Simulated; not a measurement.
**MgSiH (doublet): correlated methods under varied settings at distance Mg2–H3 = 1.576 Å**

Aim: run MgSiH (doublet) at one geometry under a spread of methods and options, and see what each costs and gives.

Program: an electronic-structure code, Gaussian basis. Level of theory: the settings change from run to run. These are calculated values, not measurements.

25 further runs of the same task are left out: 19 that didn't finish, 6 set aside as unsound or not needed. Runs told in other sessions of the task aren't counted.

### Step 1. What is computed

The geometry derives from a PBE0/def2-TZVP stationary point (not a proven minimum). One bond is set to the value named and the two fragments are kept rigid.

3 atoms, charge 0, spin multiplicity 2.

Atoms are counted from 1 here; the program's logs count them from 0.

Bond lengths: Si1–Mg2 2.611 Å, Mg2–H3 1.576 Å. Angles: Si1–Mg2–H3 180.0°.

### Step 2. CASSCF(5,6)/6-31G

Contents of in.yaml:

```yaml
crystal:
  periodic: [false, false, false]
  atoms:
    - {symbol: Si, position_ang: [0.000000, 0.000000, 2.265730]}
    - {symbol: Mg, position_ang: [0.000000, 0.000000, -0.344865]}
    - {symbol: H, position_ang: [0.000000, 0.000000, -1.920865]}
basis:
  gaussian: {orbitals: 6-31G}
magnetization: {spin_polarized: false, initial_magnetization: 1}
correlation: {active_space: {window: {electrons: 5, orbitals: 6}}}
```

Run with:

```bash
dft run in.yaml --threads 1 --pin off --events-out ev --progress --plain --max-ram 2393MiB
```

The program printed:

```text
Functional definition: HF
  name "HF"
  cite "Fock, Z. Phys. 61, 126 (1930) doi:10.1007/BF01340294"
  parent pbe
  exchange = exact_x
  correlation = 0
304 factors; integrals over basis functions are off by at most 9.6e-5 eV
mean field evaluation 1: about -13305.0591 eV, gradient 7.6e0 eV
mean field evaluation 2: about -13305.0922 eV, gradient 7.7e0 eV
mean field evaluation 4: about -13305.7141 eV, gradient 6.7e-1 eV
mean field evaluation 8: about -13305.7199 eV, gradient 6.9e-4 eV
mean field evaluation 16: about -13305.7199 eV, gradient 1.3e-4 eV
mean field evaluation 32: about -13305.7182 eV, gradient 2.2e-1 eV
mean field -13305.71986352 eV, -488.9761860434 hartree, gradient 1.7e-6 eV, S^2 0.750000; 7 other end points of the search recorded, 0 dependent functions left out
reference -13305.71986352 eV, -488.9761860434 hartree; 14, 13 occupied and 14, 15 virtual orbitals, 304 factors
state -13306.54323959 eV, -489.0064445559 hartree
Total energy: -13306.54323959 eV, -489.0064445559 hartree
```

Run time: 2 s. Hardware: 1 thread of Arm Neoverse V1, shared host.

From the report: 300 determinants; active occupations 1.97, 1.96, 1.00, 0.04, 0.03, 0.00.

### Step 3. CCSD on UHF/6-31G

Changes to in.yaml since step 2:

```diff
@@ -8,3 +8,4 @@
   gaussian: {orbitals: 6-31G}
-magnetization: {spin_polarized: false, initial_magnetization: 1}
-correlation: {active_space: {window: {electrons: 5, orbitals: 6}}}
+magnetization: {spin_polarized: true, initial_magnetization: 1}
+correlation: {method: ccsd, electrons: valence}
+scf: {lower_state_search: off}
```

The command is unchanged.

The program printed, shortened:

```text
Functional definition: HF
  name "HF"
  cite "Fock, Z. Phys. 61, 126 (1930) doi:10.1007/BF01340294"
  parent pbe
[...]
304 factors; integrals over basis functions are off by at most 9.6e-5 eV
[...]
mean field -13305.73373556 eV, -488.9766958315 hartree, gradient 1.4e-6 eV, S^2 0.753577; 0 other end points of the search recorded, 0 dependent functions left out
6 core orbitals not correlated: weight in the atoms' cores, before any rotation towards them, 1.000 or more for the frozen orbitals, at most 0.000 for the correlated occupied ones
reference -13305.73373556 eV, -488.9766958315 hartree; 8, 7 occupied and 14, 15 virtual orbitals, 304 factors
second order -1.24725765 eV of doubles, -0.00000000 eV of singles
cycle   1  -1.57521226 eV  change   -3.3e-1 eV  update   6.7e-2
[...]
cycle  12  -1.79827463 eV  change   -6.2e-6 eV  update   9.9e-6
Total energy: -13307.53201019 eV, -489.0427812054 hartree
Checks for a lower state left out: stability, starts, cluster_reference, orbital_swaps, neighbouring_geometries, increment
```

It took 0.39 s on 1 thread of Arm Neoverse V1, shared host.

From the report: ⟨S²⟩ of the determinant 0.754 (pure doublet: 0.75); correlation -1.7983 eV; T1 0.013; largest double amplitude 0.09.

### Step 4. CASSCF(3,6)/cc-pVDZ

Contents of in.yaml:

```yaml
crystal:
  periodic: [false, false, false]
  atoms:
    - {symbol: Si, position_ang: [0.000000, 0.000000, 2.265730]}
    - {symbol: Mg, position_ang: [0.000000, 0.000000, -0.344865]}
    - {symbol: H, position_ang: [0.000000, 0.000000, -1.920865]}
basis:
  gaussian: {orbitals: cc-pVDZ}
magnetization: {spin_polarized: false, initial_magnetization: 1}
correlation: {active_space: {window: {electrons: 3, orbitals: 6}}}
scf: {lower_state_search: light}
```

Same command.

The program printed:

```text
Functional definition: HF
  name "HF"
  cite "Fock, Z. Phys. 61, 126 (1930) doi:10.1007/BF01340294"
  parent pbe
  exchange = exact_x
  correlation = 0
391 factors; integrals over basis functions are off by at most 1.1e-3 eV
mean field evaluation 1: about -13306.1562 eV, gradient 8.2e0 eV
mean field evaluation 2: about -13306.2004 eV, gradient 8.3e0 eV
mean field evaluation 4: about -13306.9172 eV, gradient 8.2e-1 eV
mean field evaluation 8: about -13306.9268 eV, gradient 1.8e-1 eV
mean field evaluation 16: about -13304.1819 eV, gradient 1.1e1 eV
mean field evaluation 32: about -13305.6895 eV, gradient 4.1e-6 eV
mean field -13306.92746187 eV, -489.0205644642 hartree, gradient 2.5e-6 eV, S^2 0.750000; 7 other end points of the search recorded, 0 dependent functions left out
reference -13306.92746187 eV, -489.0205644642 hartree; 14, 13 occupied and 27, 28 virtual orbitals, 391 factors
state -13307.95475668 eV, -489.0583168521 hartree
Total energy: -13307.95475668 eV, -489.0583168521 hartree
```

It took 2.2 s on 1 thread of Arm Neoverse V1, shared host.

From the report: 90 determinants; active occupations 1.91, 1.00, 0.06, 0.01, 0.01, 0.01.

### Step 5. CCSD on ROHF/6-31G

Changes to in.yaml since step 4:

```diff
@@ -7,5 +7,4 @@
 basis:
-  gaussian: {orbitals: cc-pVDZ}
+  gaussian: {orbitals: 6-31G}
 magnetization: {spin_polarized: false, initial_magnetization: 1}
-correlation: {active_space: {window: {electrons: 3, orbitals: 6}}}
-scf: {lower_state_search: light}
+correlation: {method: ccsd, electrons: all}
```

The command is unchanged.

The program printed, shortened:

```text
Functional definition: HF
  name "HF"
  cite "Fock, Z. Phys. 61, 126 (1930) doi:10.1007/BF01340294"
  parent pbe
[...]
304 factors; integrals over basis functions are off by at most 9.6e-5 eV
[...]
mean field -13305.71986352 eV, -488.9761860434 hartree, gradient 1.7e-6 eV, S^2 0.750000; 8 other end points of the search recorded, 0 dependent functions left out
[...]
determinant -13305.71986352 eV, -488.9761860434 hartree, with singles and doubles -13307.62737489 eV, -489.0462857933 hartree
determinant -13304.48639864 eV, -488.9308570451 hartree, with singles and doubles -13306.48340138 eV, -489.0042455424 hartree
determinant -13303.11181674 eV, -488.8803420923 hartree, with singles and doubles -13305.12833544 eV, -488.9544477875 hartree
unrestricted determinant -13305.92038182 eV, -488.9835549553 hartree, S^2 1.3961
reference -13305.71986352 eV, -488.9761860434 hartree; 14, 13 occupied and 14, 15 virtual orbitals, 304 factors
second order -1.35599711 eV of doubles, -0.00814795 eV of singles
cycle   1  -1.90714880 eV  change    3.6e-4 eV  update   1.4e-3
[...]
cycle   7  -1.90752468 eV  change   -1.3e-5 eV  update   9.1e-6
Total energy: -13307.62738820 eV, -489.0462862824 hartree
```

Wall time 1.9 s (1 thread of Arm Neoverse V1, shared host).

From the report: correlation -1.9075 eV; T1 0.010; largest double amplitude 0.09.

### Step 6. CCSDT(Q)/B on ROHF/6-31G

Changes to in.yaml since step 5:

```diff
@@ -9,2 +9,3 @@
 magnetization: {spin_polarized: false, initial_magnetization: 1}
-correlation: {method: ccsd, electrons: all}
+correlation: {method: ccsdt_q_b, electrons: outside_noble_gas}
+output: {forces: true}
```

Same command.

The program printed, shortened:

```text
Functional definition: HF
  name "HF"
  cite "Fock, Z. Phys. 61, 126 (1930) doi:10.1007/BF01340294"
  parent pbe
[...]
544 factors; integrals over basis functions are off by at most 1.9e-7 eV
[...]
mean field -13305.71999169 eV, -488.9761907536 hartree, gradient 1.8e-6 eV, S^2 0.750000; 8 other end points of the search recorded, 0 dependent functions left out
[...]
determinant -13305.71999169 eV, -488.9761907536 hartree, with singles and doubles -13307.45591924 eV, -489.0399849147 hartree
determinant -13304.48652328 eV, -488.9308616258 hartree, with singles and doubles -13306.31157860 eV, -488.9979311716 hartree
determinant -13303.11193595 eV, -488.8803464731 hartree, with singles and doubles -13304.95700188 eV, -488.9481513953 hartree
unrestricted determinant -13305.92051123 eV, -488.9835597109 hartree, S^2 1.3961
10 core orbitals not correlated: weight in the atoms' cores, before any rotation towards them, 1.000 or more for the frozen orbitals, at most 0.000 for the correlated occupied ones
reference -13305.71999169 eV, -488.9761907536 hartree; 4, 3 occupied and 14, 15 virtual orbitals, 544 factors
second order -1.17312983 eV of doubles, -0.00806098 eV of singles
cycle   1  -1.51504594 eV  change   -3.3e-1 eV  update   6.9e-2
[...]
cycle  19  -1.77991513 eV  change   -6.7e-7 eV  update   5.1e-7
perturbative correction -0.00217364 eV, -0.0000798798 hartree
[...]
Total energy: -13307.50208046 eV, -489.0416813081 hartree
Atom 0 at     0.000000     0.000000     2.265730 Å, force     0.000000     0.000000     0.822542 eV/Å
Atom 1 at     0.000000     0.000000    -0.344865 Å, force    -0.000000    -0.000000     1.258138 eV/Å
Atom 2 at     0.000000     0.000000    -1.920865 Å, force     0.000000    -0.000000    -2.080681 eV/Å
Dipole moment:     0.000000    -0.000000    -0.030827 e Å
```

It took 11 s on 1 thread of Arm Neoverse V1, shared host.

From the report: correlation -1.7821 eV; T1 0.021; largest double amplitude 0.10.

### Step 7. All runs side by side


```csv
level,correlated,functions,energy (eV),from FCI (meV),time
"CASSCF(5,6)/6-31G",,28,-13306.5432,959.9,2 s
CCSD on UHF/6-31G,valence,28,-13307.5320,,0.39 s
"CASSCF(3,6)/cc-pVDZ",,41,-13307.9548,,2.2 s
CCSD on ROHF/6-31G,all,28,-13307.6274,,1.9 s
CCSDT(Q)/B on ROHF/6-31G,outside noble gas,28,-13307.5021,1.1,11 s
```

### Step 8. Outcome

| quantity | value |
| --- | --- |
| runs | 5 |
| quickest | CCSD on UHF/6-31G, 0.39 s |
| slowest | CCSDT(Q)/B on ROHF/6-31G, 11 s |

What this shows: Total energies in different bases, with other cores or another treatment of relativity can't be set against each other. CCSDT(Q)/B on ROHF/6-31G took 27 times as long as CCSD on UHF/6-31G; the jobs differ in more than the method. Hartree-Fock, CASSCF and CASCI lack dynamic correlation by design.
